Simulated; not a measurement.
Problem. InAs (zinc blende, F-43m) is relaxed with plane-wave PAW PBEsol. What lattice parameters of the conventional cell result?

Solution. a = 6.087 Å.

Problem. Is it a metal or does it have a gap at this level?

Solution. No gap at this level.

Measured, for comparison: gap (eV) 0.44 [E0, Γ; static lattice; as given in arXiv:2302.06325] against 0.00; a (Å) 6.047 [static lattice; 0 K; as given in Daniel Mejia-Rodriguez, S. B. Trickey, Physical review. B. (2018), arXiv:1807.09216] against 6.087. The calculation is for a static lattice.

The PBEsol relaxation kept the symmetry of its start; of distortions, only those at the zone centre were tested. Spin–orbit coupling is left out wherever it is not named.

Potentials: the earlier of the program's two PAW sets. The files were generated under PBE; for other functionals the program regenerates the frozen cores, and for LDA and PBEsol the local potential too.
